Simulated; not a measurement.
# AlP2H (quintet): one geometry, many settings

What do other methods and options give for AlP2H (quintet) at this geometry, and how long do they take?

Program: an electronic-structure code, Gaussian basis. Level of theory: the settings change from run to run. These are calculated values, not measurements.

28 further runs of the same task are left out: 4 for a known fault of the program, 7 that didn't finish, 17 set aside as unsound or not needed.

## 1. The geometry

The geometry is a PBE0/def2-TZVP stationary point (not a proven minimum) of the parent state, kept for this charge and spin.

4 atoms, charge 0, spin multiplicity 5.

Atoms are counted from 1 here; the program's logs count them from 0.

Bond lengths: Al1–P2 2.256 Å, Al1–P3 2.256 Å, Al1–H4 1.569 Å, P2–P3 2.130 Å. Angles: P2–Al1–P3 56.3°, P2–Al1–H4 151.8°, P3–Al1–H4 151.8°, Al1–P2–P3 61.8°, Al1–P3–P2 61.8°.

## 2. CCSDT(Q)/B on ROHF/STO-3G

File in.yaml:

```yaml
crystal:
  periodic: [false, false, false]
  atoms:
    - {symbol: Al, position_ang: [0.000000, 0.000000, 1.352626]}
    - {symbol: P, position_ang: [0.000000, 1.064756, -0.636684]}
    - {symbol: P, position_ang: [0.000000, -1.064755, -0.636684]}
    - {symbol: H, position_ang: [0.000000, 0.000000, 2.921863]}
basis:
  gaussian: {orbitals: STO-3G}
magnetization: {spin_polarized: false, initial_magnetization: 4}
correlation: {method: ccsdt_q_b, electrons: outside_noble_gas}
accuracy: high
scf: {omitted_lower_state_checks: [cluster_reference]}
```

On the command line:

```bash
$ dft run in.yaml --threads 1 --pin off --events-out ev --progress --plain --max-ram 2393MiB
```

The program printed, shortened:

```text
Functional definition: HF
  name "HF"
  cite "Fock, Z. Phys. 61, 126 (1930) doi:10.1007/BF01340294"
  parent pbe
[...]
529 factors; integrals over basis functions are off by at most 7.1e-9 eV
[...]
mean field -24849.01523623 eV, -913.1844666639 hartree, gradient 2.7e-8 eV, S^2 6.000000; 10 other end points of the search recorded, 0 dependent functions left out
15 core orbitals not correlated: weight in the atoms' cores, before any rotation towards them, 0.999 or more for the frozen orbitals, at most 0.000 for the correlated occupied ones
reference -24849.01523623 eV, -913.1844666639 hartree; 9, 5 occupied and 4, 8 virtual orbitals, 529 factors
second order -1.76320507 eV of doubles, -0.07348626 eV of singles
cycle   1  -2.27759869 eV  change   -4.4e-1 eV  update   7.4e-2
[...]
cycle  49  -2.67266724 eV  change   4.9e-11 eV  update   1.4e-9
perturbative correction -0.00509980 eV, -0.0001874140 hartree
Total energy: -24851.69300326 eV, -913.2828727874 hartree
Checks for a lower state left out: cluster_reference
```

It took 4.9 s on 1 thread of Arm Neoverse V2, shared host.

From the report: correlation -2.6778 eV; T1 0.040; largest double amplitude 0.09.

## 3. NEVPT2(12,8)/6-31G

File in.yaml:

```yaml
crystal:
  periodic: [false, false, false]
  atoms:
    - {symbol: Al, position_ang: [0.000000, 0.000000, 1.352626]}
    - {symbol: P, position_ang: [0.000000, 1.064756, -0.636684]}
    - {symbol: P, position_ang: [0.000000, -1.064755, -0.636684]}
    - {symbol: H, position_ang: [0.000000, 0.000000, 2.921863]}
basis:
  gaussian: {orbitals: 6-31G}
magnetization: {spin_polarized: false, initial_magnetization: 4}
correlation: {method: sc_nevpt2, electrons: outside_noble_gas, active_space: {window: {electrons: 12, orbitals: 8}, states: [{multiplicity: 5, weights: [0.5, 1, 1, 1]}]}}
scf: {lower_state_search: off}
```

Same command.

The program printed, shortened:

```text
Functional definition: HF
  name "HF"
  cite "Fock, Z. Phys. 61, 126 (1930) doi:10.1007/BF01340294"
  parent pbe
[...]
838 factors; integrals over basis functions are off by at most 8.6e-8 eV
[...]
a density is far from that of the atoms, so the factors are made again for it
893 factors; integrals over basis functions are off by at most 2.8e-8 eV
[...]
mean field -25132.64782072 eV, -923.6077718907 hartree, gradient 5.1e-6 eV, S^2 6.000000; 1 other end points of the search recorded, 0 dependent functions left out
reference -25132.64782072 eV, -923.6077718907 hartree; 24, 20 occupied and 17, 21 virtual orbitals, 893 factors
state -25134.46213673 eV, -923.6744467747 hartree
state -25133.99983308 eV, -923.6574574287 hartree
state -25132.68790933 eV, -923.6092451202 hartree
state -25132.54641144 eV, -923.6040451687 hartree
state -25134.46213673 eV, -923.6744467747 hartree; corrected -25137.21301942 eV, -923.7755398487 hartree
state -25133.99983308 eV, -923.6574574287 hartree; corrected -25136.67038195 eV, -923.7555982896 hartree
state -25132.68790933 eV, -923.6092451202 hartree; corrected -25135.09973290 eV, -923.6978780014 hartree
state -25132.54641144 eV, -923.6040451687 hartree; corrected -25135.43629005 eV, -923.7102462488 hartree
Total energy: -25135.94654703 eV, -923.7289978469 hartree
Checks for a lower state left out: stability, starts, cluster_reference, orbital_swaps, neighbouring_geometries, increment
```

Run time: 3 s. Hardware: 1 thread of Arm Neoverse V2, shared host.

From the report: 16 determinants; active occupations (of the averaged states) 2.00, 1.99, 1.70, 1.56, 1.43, 1.30, 1.01, 1.00.

## 4. MP2 on ROHF/STO-3G

File in.yaml:

```yaml
crystal:
  periodic: [false, false, false]
  atoms:
    - {symbol: Al, position_ang: [0.000000, 0.000000, 1.352626]}
    - {symbol: P, position_ang: [0.000000, 1.064756, -0.636684]}
    - {symbol: P, position_ang: [0.000000, -1.064755, -0.636684]}
    - {symbol: H, position_ang: [0.000000, 0.000000, 2.921863]}
basis:
  gaussian: {orbitals: STO-3G}
magnetization: {spin_polarized: false, initial_magnetization: 4}
hamiltonian: {pseudopotentials: {relativity: none}}
correlation: {method: mp2, electrons: outside_noble_gas}
accuracy: high
```

The command is unchanged.

The program printed, shortened:

```text
Functional definition: HF
  name "HF"
  cite "Fock, Z. Phys. 61, 126 (1930) doi:10.1007/BF01340294"
  parent pbe
[...]
529 factors; integrals over basis functions are off by at most 7.1e-9 eV
[...]
mean field -24849.01523623 eV, -913.1844666639 hartree, gradient 2.7e-8 eV, S^2 6.000000; 10 other end points of the search recorded, 0 dependent functions left out
[...]
15 core orbitals not correlated: weight in the atoms' cores, before any rotation towards them, 0.999 or more for the frozen orbitals, at most 0.000 for the correlated occupied ones
reference -24849.01523623 eV, -913.1844666639 hartree; 9, 5 occupied and 4, 8 virtual orbitals, 529 factors
second order -1.76320507 eV of doubles, -0.07348626 eV of singles
Total energy: -24850.85192755 eV, -913.2519638251 hartree
```

Run time: 1.1 s. Hardware: 1 thread of Arm Neoverse V2, shared host.

## 5. MRCISD+Q(12,8)/6-31G

File in.yaml:

```yaml
crystal:
  periodic: [false, false, false]
  atoms:
    - {symbol: Al, position_ang: [0.000000, 0.000000, 1.352626]}
    - {symbol: P, position_ang: [0.000000, 1.064756, -0.636684]}
    - {symbol: P, position_ang: [0.000000, -1.064755, -0.636684]}
    - {symbol: H, position_ang: [0.000000, 0.000000, 2.921863]}
basis:
  gaussian: {orbitals: 6-31G, point_charges: [{charge: -1.00, position_ang: [4.968, -0.205, -0.636]}]}
magnetization: {spin_polarized: false, initial_magnetization: 4}
hamiltonian: {pseudopotentials: {relativity: scalar}}
correlation: {method: fic_mrcisd_q, electrons: valence, active_space: {window: {electrons: 12, orbitals: 8}, states: [{multiplicity: 5, weights: [1, 1]}]}}
```

Same command.

The program printed, shortened:

```text
Functional definition: HF
  name "HF"
  cite "Fock, Z. Phys. 61, 126 (1930) doi:10.1007/BF01340294"
  parent pbe
[...]
838 factors; integrals over basis functions are off by at most 8.6e-8 eV
[...]
mean field -25185.42272626 eV, -925.5472138976 hartree, gradient 2.6e-6 eV, S^2 6.000000; 6 other end points of the search recorded, 0 dependent functions left out
reference -25185.42272626 eV, -925.5472138976 hartree; 24, 20 occupied and 17, 21 virtual orbitals, 838 factors
state -25185.41763902 eV, -925.5470269450 hartree
state -25184.74864287 eV, -925.5224417897 hartree
contracted CI cycle   1: correlation 0.00000000 eV, 0.0000000000 hartree, residual 1.12e1 eV
contracted CI cycle   2: correlation -3.08195443 eV, -0.1132597363 hartree, residual 2.45e0 eV
contracted CI cycle   3: correlation -3.27840830 eV, -0.1204792827 hartree, residual 6.00e-1 eV
[...]
contracted CI cycle   1: correlation 0.00000000 eV, 0.0000000000 hartree, residual 1.11e1 eV
contracted CI cycle   2: correlation -3.07491787 eV, -0.1130011475 hartree, residual 2.40e0 eV
contracted CI cycle   3: correlation -3.24519535 eV, -0.1192587296 hartree, residual 5.92e-1 eV
contracted CI cycle   4: correlation -3.25588220 eV, -0.1196514638 hartree, residual 1.65e-1 eV
contracted CI cycle   5: correlation -3.25677494 eV, -0.1196842715 hartree, residual 5.03e-2 eV
contracted CI cycle   6: correlation -3.25686037 eV, -0.1196874110 hartree, residual 1.62e-2 eV
contracted CI cycle   7: correlation -3.25686979 eV, -0.1196877570 hartree, residual 7.00e-3 eV
contracted CI cycle   8: correlation -3.25687165 eV, -0.1196878255 hartree, residual 2.95e-3 eV
contracted CI cycle   9: correlation -3.25687204 eV, -0.1196878399 hartree, residual 1.30e-3 eV
state -25184.74864287 eV, -925.5224417897 hartree; corrected -25188.34137313 eV, -925.6544721914 hartree
Total energy: -25188.70231886 eV, -925.6677367023 hartree
Relativity: scalar
```

Wall time 4.4 s (1 thread of Arm Neoverse V2, shared host); peak memory 0.28 GiB.

From the report: 70 determinants; active occupations (of the averaged states) 2.00, 1.99, 1.98, 1.51, 1.48, 1.02, 1.02, 1.00.

## 6. CCSD on UHF/cc-pVDZ

File in.yaml:

```yaml
crystal:
  periodic: [false, false, false]
  atoms:
    - {symbol: Al, position_ang: [0.000000, 0.000000, 1.352626]}
    - {symbol: P, position_ang: [0.000000, 1.064756, -0.636684]}
    - {symbol: P, position_ang: [0.000000, -1.064755, -0.636684]}
    - {symbol: H, position_ang: [0.000000, 0.000000, 2.921863]}
basis:
  gaussian: {orbitals: cc-pVDZ}
magnetization: {spin_polarized: true, initial_magnetization: 4}
correlation: {method: ccsd, electrons: outside_noble_gas}
output: {forces: true}
```

Launched as before.

The program printed, shortened:

```text
Functional definition: HF
  name "HF"
  cite "Fock, Z. Phys. 61, 126 (1930) doi:10.1007/BF01340294"
  parent pbe
[...]
608 factors; integrals over basis functions are off by at most 1.3e-3 eV
[...]
mean field -25138.74254084 eV, -923.8317487242 hartree, gradient 1.4e-6 eV, S^2 6.070201; 20 other end points of the search recorded, 0 dependent functions left out
determinant -25138.74254084 eV, -923.8317487242 hartree, with singles and doubles -25146.09311370 eV, -924.1018772943 hartree
determinant -25137.66155086 eV, -923.7920230753 hartree, with singles and doubles -25145.28882954 eV, -924.0723203966 hartree
determinant -25137.49062532 eV, -923.7857416775 hartree, with singles and doubles -25145.31375189 eV, -924.0732362760 hartree
determinant -25136.90617109 eV, -923.7642633807 hartree, with singles and doubles -25144.49882981 eV, -924.0432884421 hartree
[...]
15 core orbitals not correlated: weight in the atoms' cores, before any rotation towards them, 1.000 or more for the frozen orbitals, at most 0.000 for the correlated occupied ones
reference -25138.74254084 eV, -923.8317487242 hartree; 9, 5 occupied and 35, 39 virtual orbitals, 608 factors
second order -6.20865126 eV of doubles, -0.00000000 eV of singles
cycle   1  -7.35086160 eV  change   -2.9e-4 eV  update   7.1e-4
[...]
cycle  11  -7.35109543 eV  change   -7.6e-8 eV  update   1.0e-7
[...]
Total energy: -25146.09363627 eV, -924.1018964985 hartree
Atom 0 at     0.000000     0.000000     1.352626 Å, force     0.000000    -0.000000     4.262345 eV/Å
Atom 1 at     0.000000     1.064756    -0.636684 Å, force    -0.000000     2.952621    -2.126798 eV/Å
Atom 2 at     0.000000    -1.064755    -0.636684 Å, force     0.000000    -2.952621    -2.126798 eV/Å
Atom 3 at     0.000000     0.000000     2.921863 Å, force    -0.000000     0.000000    -0.008750 eV/Å
Dipole moment:    -0.000000    -0.000000    -0.373202 e Å
```

Wall time 21 s (1 thread of Arm Neoverse V2, shared host).

From the report: ⟨S²⟩ of the determinant 6.070 (pure quintet: 6.00); correlation -7.3511 eV; T1 0.018; largest double amplitude 0.05.

## 7. BCCD(T) on UHF/cc-pVDZ

Changes to in.yaml since step 6:

```diff
@@ -10,3 +10,2 @@
 magnetization: {spin_polarized: true, initial_magnetization: 4}
-correlation: {method: ccsd, electrons: outside_noble_gas}
-output: {forces: true}
+correlation: {method: bccd_t, electrons: outside_noble_gas}
```

Same command.

The program printed, shortened:

```text
Functional definition: HF
  name "HF"
  cite "Fock, Z. Phys. 61, 126 (1930) doi:10.1007/BF01340294"
  parent pbe
[...]
608 factors; integrals over basis functions are off by at most 1.3e-3 eV
[...]
mean field -25138.74254084 eV, -923.8317487242 hartree, gradient 1.4e-6 eV, S^2 6.070201; 20 other end points of the search recorded, 0 dependent functions left out
determinant -25138.74254084 eV, -923.8317487242 hartree, with singles and doubles -25146.09311370 eV, -924.1018772943 hartree
determinant -25137.66155086 eV, -923.7920230753 hartree, with singles and doubles -25145.28882954 eV, -924.0723203966 hartree
determinant -25137.49062532 eV, -923.7857416775 hartree, with singles and doubles -25145.31375189 eV, -924.0732362760 hartree
determinant -25136.90617109 eV, -923.7642633807 hartree, with singles and doubles -25144.49882981 eV, -924.0432884421 hartree
[...]
determinant -25136.09406814 eV, -923.7344191478 hartree, with singles and doubles -25143.70699333 eV, -924.0141889883 hartree
determinant -25136.07944327 eV, -923.7338816934 hartree, with singles and doubles -25144.01273127 eV, -924.0254246502 hartree
determinant -25135.68212122 eV, -923.7192803776 hartree, with singles and doubles -25143.19168548 eV, -923.9952517739 hartree
15 core orbitals not correlated: weight in the atoms' cores, before any rotation towards them, 1.000 or more for the frozen orbitals, at most 0.000 for the correlated occupied ones
reference -25138.74254084 eV, -923.8317487242 hartree; 9, 5 occupied and 35, 39 virtual orbitals, 608 factors
second order -6.20865126 eV of doubles, -0.00000000 eV of singles
cycle   1  -7.33941510 eV  change    1.1e-2 eV  update   4.8e-3
[...]
cycle   8  -7.33934238 eV  change   -7.7e-6 eV  update   9.0e-6
perturbative correction -0.30922927 eV, -0.0113639661 hartree
Total energy: -25146.39111249 eV, -924.1128285480 hartree
```

It took 19 s on 1 thread of Arm Neoverse V2, shared host.

From the report: ⟨S²⟩ of the determinant 6.070 (pure quintet: 6.00); correlation -7.6486 eV; largest double amplitude 0.06.

## 8. CCSD on ROHF/def2-SVP

Changes to in.yaml since step 7:

```diff
@@ -8,4 +8,5 @@
 basis:
-  gaussian: {orbitals: cc-pVDZ}
-magnetization: {spin_polarized: true, initial_magnetization: 4}
-correlation: {method: bccd_t, electrons: outside_noble_gas}
+  gaussian: {orbitals: def2-SVP}
+magnetization: {spin_polarized: false, initial_magnetization: 4}
+correlation: {method: ccsd, electrons: outside_noble_gas}
+scf: {lower_state_search: light}
```

Same command.

The program printed, shortened:

```text
Functional definition: HF
  name "HF"
  cite "Fock, Z. Phys. 61, 126 (1930) doi:10.1007/BF01340294"
  parent pbe
[...]
526 factors; integrals over basis functions are off by at most 1.4e-3 eV
[...]
mean field -25130.25668298 eV, -923.5198991996 hartree, gradient 1.7e-6 eV, S^2 6.000000; 27 other end points of the search recorded, 0 dependent functions left out
[...]
determinant -25130.25668298 eV, -923.5198991996 hartree, with singles and doubles -25137.83023868 eV, -923.7982222380 hartree
determinant -25130.25658152 eV, -923.5198954712 hartree, with singles and doubles -25137.83289684 eV, -923.7983199238 hartree
determinant -25129.24123618 eV, -923.4825822181 hartree, with singles and doubles -25137.03468819 eV, -923.7689862968 hartree
determinant -25128.94019836 eV, -923.4715192822 hartree, with singles and doubles -25136.97681859 eV, -923.7668596282 hartree
[...]
determinant -25127.25885047 eV, -923.4097308869 hartree, with singles and doubles -25134.93950970 eV, -923.6919899077 hartree
determinant -25126.93826230 eV, -923.3979494890 hartree, with singles and doubles -25134.32682530 eV, -923.6694741712 hartree
determinant -25130.25668298 eV, -923.5198991996 hartree, with singles and doubles -25137.83259993 eV, -923.7983090126 hartree
determinant -25130.25658152 eV, -923.5198954712 hartree, with singles and doubles -25137.83313333 eV, -923.7983286146 hartree
15 core orbitals not correlated: weight in the atoms' cores, before any rotation towards them, 1.000 or more for the frozen orbitals, at most 0.000 for the correlated occupied ones
reference -25130.25658152 eV, -923.5198954712 hartree; 9, 5 occupied and 35, 39 virtual orbitals, 526 factors
second order -6.35770752 eV of doubles, -0.18686935 eV of singles
cycle   1  -7.57655045 eV  change    1.4e-6 eV  update   2.0e-6
Total energy: -25137.83313197 eV, -923.7983285645 hartree
```

Wall time 29 s (1 thread of Arm Neoverse V2, shared host).

From the report: correlation -7.5766 eV; T1 0.022; largest double amplitude 0.06.

## 9. NEVPT4(SD)(6,7)/STO-3G

Changes to in.yaml since step 8:

```diff
@@ -8,5 +8,4 @@
 basis:
-  gaussian: {orbitals: def2-SVP}
+  gaussian: {orbitals: STO-3G}
 magnetization: {spin_polarized: false, initial_magnetization: 4}
-correlation: {method: ccsd, electrons: outside_noble_gas}
-scf: {lower_state_search: light}
+correlation: {method: fic_nevpt4_sd, electrons: outside_noble_gas, active_space: {window: {electrons: 6, orbitals: 7}}}
```

Same command.

The program printed, shortened:

```text
Functional definition: HF
  name "HF"
  cite "Fock, Z. Phys. 61, 126 (1930) doi:10.1007/BF01340294"
  parent pbe
[...]
302 factors; integrals over basis functions are off by at most 2.0e-5 eV
[...]
mean field -24849.01513329 eV, -913.1844628811 hartree, gradient 2.0e-6 eV, S^2 6.000000; 10 other end points of the search recorded, 0 dependent functions left out
reference -24849.01333539 eV, -913.1843968094 hartree; 24, 20 occupied and 4, 8 virtual orbitals, 302 factors
state -24849.72145210 eV, -913.2104196184 hartree
state -24849.72145210 eV, -913.2104196184 hartree; corrected -24851.60898015 eV, -913.2797849950 hartree
state -24849.63208380 eV, -913.2071353940 hartree
state -24849.63208380 eV, -913.2071353940 hartree; corrected -24851.50795824 eV, -913.2760725083 hartree
state -24849.72145210 eV, -913.2104196184 hartree; corrected -24851.60898015 eV, -913.2797849950 hartree
[...]
Total energy: -24851.60898015 eV, -913.2797849950 hartree
```

It took 3.5 s on 1 thread of Arm Neoverse V2, shared host.

From the report: 36 determinants; active occupations 1.94, 1.00, 1.00, 1.00, 1.00, 0.05, 0.00.

## 10. CCSD(T) on UHF/cc-pVDZ

File in.yaml:

```yaml
crystal:
  periodic: [false, false, false]
  atoms:
    - {symbol: Al, position_ang: [0.000000, 0.000000, 1.352626]}
    - {symbol: P, position_ang: [0.000000, 1.064756, -0.636684]}
    - {symbol: P, position_ang: [0.000000, -1.064755, -0.636684]}
    - {symbol: H, position_ang: [0.000000, 0.000000, 2.921863]}
basis:
  gaussian: {orbitals: cc-pVDZ}
magnetization: {spin_polarized: true, initial_magnetization: 4}
hamiltonian: {pseudopotentials: {relativity: scalar}}
correlation: {method: ccsd_t, electrons: outside_noble_gas}
```

Same command.

The program printed, shortened:

```text
Functional definition: HF
  name "HF"
  cite "Fock, Z. Phys. 61, 126 (1930) doi:10.1007/BF01340294"
  parent pbe
[...]
608 factors; integrals over basis functions are off by at most 1.3e-3 eV
[...]
mean field -25189.17394074 eV, -925.6850684870 hartree, gradient 1.6e-6 eV, S^2 6.070188; 20 other end points of the search recorded, 0 dependent functions left out
determinant -25189.17394074 eV, -925.6850684870 hartree, with singles and doubles -25196.53042072 eV, -925.9554141398 hartree
determinant -25188.10831035 eV, -925.6459072924 hartree, with singles and doubles -25195.74077895 eV, -925.9263953399 hartree
determinant -25187.91602730 eV, -925.6388410207 hartree, with singles and doubles -25195.74673237 eV, -925.9266141239 hartree
determinant -25187.32522363 eV, -925.6171293864 hartree, with singles and doubles -25194.92701186 eV, -925.8964899508 hartree
[...]
determinant -25186.52849836 eV, -925.5878502726 hartree, with singles and doubles -25194.14586873 eV, -925.8677834705 hartree
determinant -25186.51750545 eV, -925.5874462907 hartree, with singles and doubles -25194.45568992 eV, -925.8791691891 hartree
determinant -25186.13087210 eV, -925.5732377770 hartree, with singles and doubles -25193.64300559 eV, -925.8493035908 hartree
15 core orbitals not correlated: weight in the atoms' cores, before any rotation towards them, 1.000 or more for the frozen orbitals, at most 0.000 for the correlated occupied ones
reference -25189.17394074 eV, -925.6850684870 hartree; 9, 5 occupied and 35, 39 virtual orbitals, 608 factors
second order -6.21552466 eV of doubles, -0.00000000 eV of singles
cycle   1  -7.35677149 eV  change   -2.9e-4 eV  update   7.1e-4
[...]
cycle   7  -7.35701135 eV  change    2.2e-6 eV  update   3.7e-6
perturbative correction -0.29570952 eV, -0.0108671243 hartree
Total energy: -25196.82666161 eV, -925.9663007917 hartree
Relativity: scalar
```

Run time: 19 s. Hardware: 1 thread of Arm Neoverse V2, shared host.

From the report: ⟨S²⟩ of the determinant 6.070 (pure quintet: 6.00); correlation -7.6527 eV; T1 0.018; largest double amplitude 0.06.

## 11. All runs side by side

Where basis and cores are those of an earlier UCCSDT(Q)/cc-pVDZ run (-25146.4655 eV), and the state is the same kind, the miss against it is given.

```csv
level,correlated,functions,energy (eV),from UCCSDT(Q) (meV),time
CCSDT(Q)/B on ROHF/STO-3G,outside noble gas,28,-24851.6930,,4.9 s
"NEVPT2(12,8)/6-31G (mean of several states)",outside noble gas,41,-25135.9465,,3 s
MP2 on ROHF/STO-3G,outside noble gas,28,-24850.8519,,1.1 s
"MRCISD+Q(12,8)/6-31G (mean of several states, beside a point charge, relativity set)",valence,41,-25188.7023,,4.4 s
CCSD on UHF/cc-pVDZ,outside noble gas,59,-25146.0936,371.8,21 s
BCCD(T) on UHF/cc-pVDZ,outside noble gas,59,-25146.3911,74.3,19 s
CCSD on ROHF/def2-SVP,outside noble gas,59,-25137.8331,,29 s
"NEVPT4(SD)(6,7)/STO-3G",outside noble gas,28,-24851.6090,,3.5 s
CCSD(T) on UHF/cc-pVDZ (relativity set),outside noble gas,59,-25196.8267,,19 s
```

## 12. Summary of results

| quantity | value |
| --- | --- |
| runs | 9 |
| quickest | MP2 on ROHF/STO-3G, 1.1 s |
| slowest | CCSD on ROHF/def2-SVP, 29 s |

Total energies in different bases, with other cores or another treatment of relativity can't be set against each other. CCSD on ROHF/def2-SVP took 26 times as long as MP2 on ROHF/STO-3G; the jobs differ in more than the method. Among the correlated runs with a miss given, it spans +74 to +372 meV.
